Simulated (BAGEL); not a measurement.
**CH6Si (methylsilane): B3LYP/6-31G(d) (density fitting with cc-pvqz-jkfit, spherical functions)**

What is the energy change on altering one bond length of CH6Si (methylsilane) at B3LYP/6-31G* (density fitting with cc-pvqz-jkfit, spherical functions)? 

The calculation is run with BAGEL 1.2.2.

2 further runs of the same task are left out: 2 set aside as unsound or not needed.

**The experiment to reproduce.**

NIST CCCBDB quotes, for the gas: dipole moment 0.74 D.

The runs below are set against these values where they give the same quantity.

## (1) The system as given

The species is CH6Si (8 atoms), meant as a singlet with charge 0. As SMILES, `C[SiH3]`. Geometry: relaxed at PBE0-D4/def2-TZVP.

Bond lengths: C1–Si2 1.871 Å, C1–H3 1.092 Å, C1–H4 1.092 Å, C1–H5 1.092 Å, Si2–H6 1.488 Å, Si2–H7 1.488 Å, Si2–H8 1.488 Å. Some angles: C1–Si2–H6 110.7°, C1–Si2–H7 110.7°, C1–Si2–H8 110.7°, Si2–C1–H3 110.8°, Si2–C1–H4 110.8°, Si2–C1–H5 110.8°, H6–Si2–H7 108.2°, H6–Si2–H8 108.2°, H7–Si2–H8 108.2°, H3–C1–H4 108.1°.

## (2) The energy at B3LYP/6-31G(d) (density fitting with cc-pvqz-jkfit, spherical functions)

The input, job.json:

```json
{ "bagel": [

{
  "title": "molecule",
  "basis": "6-31gs.json",
  "df_basis": "cc-pvqz-jkfit",
  "angstrom": "true",
  "geometry": [
    { "atom": "C", "xyz": [      -0.181500,       0.239740,      -0.940300 ] },
    { "atom": "Si", "xyz": [       0.162420,      -0.214550,       0.841500 ] },
    { "atom": "H", "xyz": [      -1.240470,       0.112510,      -1.175580 ] },
    { "atom": "H", "xyz": [       0.395470,      -0.391420,      -1.619800 ] },
    { "atom": "H", "xyz": [       0.086600,       1.280720,      -1.133860 ] },
    { "atom": "H", "xyz": [      -0.624960,       0.646220,       1.765390 ] },
    { "atom": "H", "xyz": [       1.605560,      -0.040010,       1.159870 ] },
    { "atom": "H", "xyz": [      -0.203110,      -1.633210,       1.102780 ] }
  ]
},

{ "title": "ks", "xc_func": "b3lyp" },

{ "title": "print", "file": "orbitals.molden", "orbitals": "true" }

]}
```

The basis set 6-31G* is read from a file made from the Basis Set Exchange's data (not shown).

Launch:

```console
$ BAGEL_NUM_THREADS=1 BAGEL job.json > job.out
```

What it wrote:

```text
* using 1 threads per process

  ===============================================================
  ===============================================================

  *** Geometry ***

  { "atom" : "C", "xyz" : [     -0.342985,      0.453043,     -1.776909 ] },
  { "atom" : "Si", "xyz" : [      0.306929,     -0.405441,      1.590205 ] },
  { "atom" : "H", "xyz" : [     -2.344149,      0.212613,     -2.221524 ] },
  { "atom" : "H", "xyz" : [      0.747330,     -0.739677,     -3.060978 ] },
  { "atom" : "H", "xyz" : [      0.163650,      2.420210,     -2.142685 ] },
  { "atom" : "H", "xyz" : [     -1.181003,      1.221179,      3.336104 ] },
  { "atom" : "H", "xyz" : [      3.034069,     -0.075608,      2.191837 ] },
  { "atom" : "H", "xyz" : [     -0.383822,     -3.086320,      2.083952 ] },

  Number of auxiliary basis functions:      560

  Since a DF basis is specified, we compute 2- and 3-index integrals:
    o Being stored without compression. Storage requirement is 0.009 GB

  Number of basis functions:       44
  Number of electrons      :       26

    * METHOD: MOLECULE                             0.27

  *** Kohn-Sham DFT ***

    * Removing 12740 points whose weight is below 1.00e-10
    * Grid points: 106508

  === Nuclear Repulsion ===
    62.8486559842

       - DIIS with orbital gradients will be used.

  === KS iteration (b3lyp / 6-31gs.json) ===
      0       -318.04911492          0.17489047           0.19
      1       -325.60369442          0.11142299           0.18
      2       -323.36496787          0.19750240           0.18
      3       -330.69189871          0.05083940           0.18
      4       -331.14367256          0.01990132           0.18
      5       -331.19766759          0.00610721           0.18
      6       -331.20802330          0.00126373           0.18
      7       -331.20824437          0.00021228           0.18
      8       -331.20825180          0.00000877           0.18
      9       -331.20825182          0.00000168           0.18
     10       -331.20825182          0.00000017           0.18
     11       -331.20825182          0.00000003           0.18
     12       -331.20825182          0.00000000           0.18
    * SCF iteration converged.

    * Permanent dipole moment:
           (    0.060287,    -0.079640,     0.312369) a.u.

    * METHOD: KS                                   2.74

    * METHOD: PRINT                                0.01

  ===============================================================
```

It took 3.3 s on 1 thread of Arm Neoverse V1, shared host; peak memory 0.25 GiB.

## (3) The distorted shape at the same level

The input, input.json:

```json
{ "bagel": [

{
  "title": "molecule",
  "basis": "6-31gs.json",
  "df_basis": "cc-pvqz-jkfit",
  "angstrom": "true",
  "geometry": [
    { "atom": "C", "xyz": [   -0.456629,    0.603163,   -2.365704 ] },
    { "atom": "Si", "xyz": [    0.162420,   -0.214550,    0.841500 ] },
    { "atom": "H", "xyz": [   -1.515599,    0.475933,   -2.600984 ] },
    { "atom": "H", "xyz": [    0.120341,   -0.027997,   -3.045204 ] },
    { "atom": "H", "xyz": [   -0.188529,    1.644143,   -2.559264 ] },
    { "atom": "H", "xyz": [   -0.624960,    0.646220,    1.765390 ] },
    { "atom": "H", "xyz": [    1.605560,   -0.040010,    1.159870 ] },
    { "atom": "H", "xyz": [   -0.203110,   -1.633210,    1.102780 ] }
  ]
},
{ "title": "ks", "xc_func": "b3lyp" },
{ "title": "print", "file": "orbitals.molden", "orbitals": "true" }

]}
```

The basis set 6-31G* is read from a file made from the Basis Set Exchange's data (not shown).

Launch:

```console
$ BAGEL_NUM_THREADS=1 BAGEL input.json > input.out
```

What it wrote:

```text
* using 1 threads per process

  ===============================================================
  ===============================================================

  *** Geometry ***

  { "atom" : "C", "xyz" : [     -0.862904,      1.139813,     -4.470533 ] },
  { "atom" : "Si", "xyz" : [      0.306929,     -0.405441,      1.590205 ] },
  { "atom" : "H", "xyz" : [     -2.864067,      0.899383,     -4.915147 ] },
  { "atom" : "H", "xyz" : [      0.227412,     -0.052907,     -5.754602 ] },
  { "atom" : "H", "xyz" : [     -0.356268,      3.106980,     -4.836308 ] },
  { "atom" : "H", "xyz" : [     -1.181003,      1.221179,      3.336104 ] },
  { "atom" : "H", "xyz" : [      3.034069,     -0.075608,      2.191837 ] },
  { "atom" : "H", "xyz" : [     -0.383822,     -3.086320,      2.083952 ] },

  Number of auxiliary basis functions:      560

  Since a DF basis is specified, we compute 2- and 3-index integrals:
    o Being stored without compression. Storage requirement is 0.009 GB

  Number of basis functions:       44
  Number of electrons      :       26

    * METHOD: MOLECULE                             0.26

  *** Kohn-Sham DFT ***

    * Removing 10826 points whose weight is below 1.00e-10
    * Grid points: 108422

  === Nuclear Repulsion ===
    47.4635564406

       - DIIS with orbital gradients will be used.

  === KS iteration (b3lyp / 6-31gs.json) ===
      0       -303.13680138          0.07344436           0.19
      1       -224.82765325          0.22174462           0.18
      2       -263.55220138          0.09536039           0.18
      3       -307.71072495          0.14746098           0.18
      4       -311.42736877          0.11197470           0.18
      5       -328.85311741          0.08310675           0.18
      6       -315.48389910          0.09023625           0.18
      7       -315.56250841          0.09017096           0.18
      8       -312.37022925          0.08945027           0.18
      9       -323.51033444          0.08321284           0.18
     10       -327.73599271          0.06713054           0.18
     11       -330.21433705          0.05283142           0.18
     12       -327.86361819          0.06287121           0.17
     13       -323.45475641          0.08212935           0.17
     14       -322.79731459          0.09205002           0.17
     15       -330.74525044          0.02599791           0.17
     16       -330.80978374          0.02482388           0.17
     17       -330.80367869          0.02428416           0.18
     18       -330.79980390          0.02469636           0.18
     19       -331.02303737          0.01536162           0.18
     20       -331.04987104          0.00806582           0.18
     21       -331.06396120          0.00401384           0.18
     22       -331.06658249          0.00171721           0.18
     23       -331.06735885          0.00011353           0.18
     24       -331.06736096          0.00004292           0.18
     25       -331.06736145          0.00000195           0.18
     26       -331.06736146          0.00000109           0.18
     27       -331.06736146          0.00000016           0.18
     28       -331.06736146          0.00000008           0.18
     29       -331.06736146          0.00000000           0.18
    * SCF iteration converged.

    * Permanent dipole moment:
           (    0.013446,    -0.017761,     0.069673) a.u.

    * METHOD: KS                                   5.77

    * METHOD: PRINT                                0.01

  ===============================================================
```

Wall time 6.3 s (1 thread of Arm Neoverse V1, shared host); peak memory 0.25 GiB.

## (4) Summary of results

Level: B3LYP/6-31G* (density fitting with cc-pvqz-jkfit, spherical functions).

```
                                                          quantity          value
                                         first shape: total energy  -331.20825 Eh
                                        first shape: dipole moment         0.83 D
                                          first shape: HOMO energy       -8.84 eV
                                          first shape: LUMO energy        1.13 eV
                                        first shape: HOMO–LUMO gap        9.97 eV
                                     distorted shape: total energy  -331.06736 Eh
                                    distorted shape: dipole moment         0.19 D
                                      distorted shape: HOMO energy       -6.10 eV
                                      distorted shape: LUMO energy       -2.95 eV
                                    distorted shape: HOMO–LUMO gap        3.15 eV
energy change with the C1–Si2 bond stretched from 1.871 to 3.367 Å       3.834 eV
```

In words: One bond (distorted shape) is far stretched, which a spin-restricted single reference describes badly; a broken-symmetry solution may lie lower. With the C1–Si2 bond stretched from 1.871 to 3.367 Å the energy rises by 3.83 eV (370 kJ/mol). The first shape isn't relaxed at this level, so the change isn't measured from a minimum. A restricted reference can't describe the breaking bond well at this length. Experiment gives 0.74 D for the dipole moment (NIST CCCBDB), so the computed value is 0.09 D (13 %) too high.
